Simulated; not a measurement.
Ge, first-principles data

Ge:
```
CELL_PARAMETERS angstrom
      0.00000     2.82778     2.82778
      2.82778     0.00000     2.82778
      2.82778     2.82778     0.00000
ATOMIC_POSITIONS crystal
  Ge 0.50000 0.50000 0.50000
  Ge 0.75000 0.75000 0.75000
```

Space group Fd-3m (No. 227), diamond; conventional cell a = b = c = 5.6556 Å, α = β = γ = 90.00°.

Method: r²SCAN+D4 in a plane-wave PAW code. Geometry: relaxed at this level of theory. Other levels are named where they apply.

Cell and energy:

| Item | Result |
|---|---|
| Volume per atom | 22.61 Å³ |
| Density | 5.33 g/cm³ |

Electronic structure:

| Quantity | Value |
|---|---|
| Band gap | 0.46 eV (direct) |
| Valence-band maximum | at Γ |
| Conduction-band minimum | at Γ |

Mechanics:

| Item | Result |
|---|---|
| Bulk modulus (Birch–Murnaghan fit) | 72.5 GPa |
| Pressure derivative B′ | 5.0 |
| Elastic constants (relaxed ions, GPa) | C11 = 129, C12 = 45.7, C44 = 68.5 |
| Mechanical stability | stable (all eigenvalues of C positive) |
| Hill bulk and shear moduli | 73.6 and 56.2 GPa |
| Young's modulus | 134 GPa |
| Poisson's ratio | 0.20 |
| Debye temperature from the elastic constants | 377 K |

Measured values beside these (the calculation is for a static lattice, so differences also hold thermal and zero-point effects unless the basis says static lattice):

| quantity | measured | r²SCAN+D4 | basis and source |
|---|---|---|---|
| gap (eV) | 0.79 | 0.46 (no spin–orbit coupling) | static lattice; measured zero-point renormalisation of 52 meV added back; as given in Anna Miglio, Véronique Brousseau-Couture, Emile Godbout et al., npj Computational Materials (2020), arXiv:2011.12765 |
| a (Å) | 5.644 | 5.656 | static lattice; 0 K; static lattice: zero-point anharmonic expansion removed; as given in Daniel Mejia-Rodriguez, S. B. Trickey, Physical review. B. (2018), arXiv:1807.09216 |
| B₀ (GPa) | 77.3 | 72.5 | static lattice; 0 K; low-temperature value with the zero-point effect removed; as given in arXiv:2110.11888 |
| K_Hill (GPa) | 75.8 | 73.6 | temperature not stated; as given in Cormac Toher, Corey Oses, Jose J. Plata et al., Physical Review Materials (2017), arXiv:1611.05714 |
| G_Hill (GPa) | 55.3 | 56.2 | temperature not stated; as given in Cormac Toher, Corey Oses, Jose J. Plata et al., Physical Review Materials (2017), arXiv:1611.05714 |
| C11 (GPa) | 131 | 129 | 0 K or low temperature; as given in arXiv:2110.11888 |
| C12 (GPa) | 49.0 | 45.7 | 0 K or low temperature; as given in arXiv:2110.11888 |
| C44 (GPa) | 68.0 | 68.5 | 0 K or low temperature; as given in arXiv:2110.11888 |

Symmetry was held in the r²SCAN+D4 relaxation. Spin–orbit coupling is left out wherever it is not named.

Potentials: the later of the program's two PAW sets.
